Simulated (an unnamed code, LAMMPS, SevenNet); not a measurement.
# How well does each level of theory give the elastic constant C12 of rock-salt MgO?

Reference value: 95 GPa (measured, temperature not stated, no zero-point or thermal correction; as tabulated in Råsander and Moram (2015), arXiv:1505.02379).

Task: What do ionic model bush1994, SevenNet-l3i5, LDA, PBE, PBEsol, PBE-D3(BJ), r²SCAN, HSE06, PBE0 give, and how far is each from the reference?

Result: 
| level (code) | value (GPa) | cell (Å³/atom) | difference (%) |
|---|---|---|---|
| ionic model bush1994 (shell model, LAMMPS) | 203 | 9.30 | +114 |
| SevenNet-l3i5 (SevenNet) | 81.6 | 9.63 | -14.1 |
| LDA (unnamed code) | 95.7 | 9.00 | +0.7 |
| PBE (unnamed code) | 90.0 | 9.62 | -5.3 |
| PBEsol (unnamed code) | 89.8 | 9.36 | -5.5 |
| PBE-D3(BJ) (unnamed code) | 87.9 | 9.31 | -7.5 |
| r²SCAN (unnamed code) | 94.6 | 9.29 | -0.4 |
| HSE06 (unnamed code) | 97.7 | 9.27 | +2.8 |
| PBE0 (unnamed code) | 97.4 | 9.28 | +2.5 |

Leaving aside ionic model bush1994, which can be fitted to such values or carry a doubt: The reference's temperature isn't stated, so close values are not ranked against it.

The measured value isn't corrected to a static lattice, so vibrations enter the comparison.  PBE-D3(BJ): the dispersion coefficients are held fixed in the derivatives. Each level is taken at its own relaxed cell. Cutoffs differ between the levels. The unnamed code's density-functional and Hartree–Fock values are scalar-relativistic unless marked +SOC, with PAW data made under PBE.

Empirical potentials (ionic model bush1994) are fitted to chosen data, which need not cover the solid at hand: agreement can be built in, and what lay outside the fit can be far off. Machine-learned potentials (SevenNet-l3i5) are trained on DFT data, which may include these solids.

Differences are worked out from the printed values.

The unnamed code is an electronic-structure program.
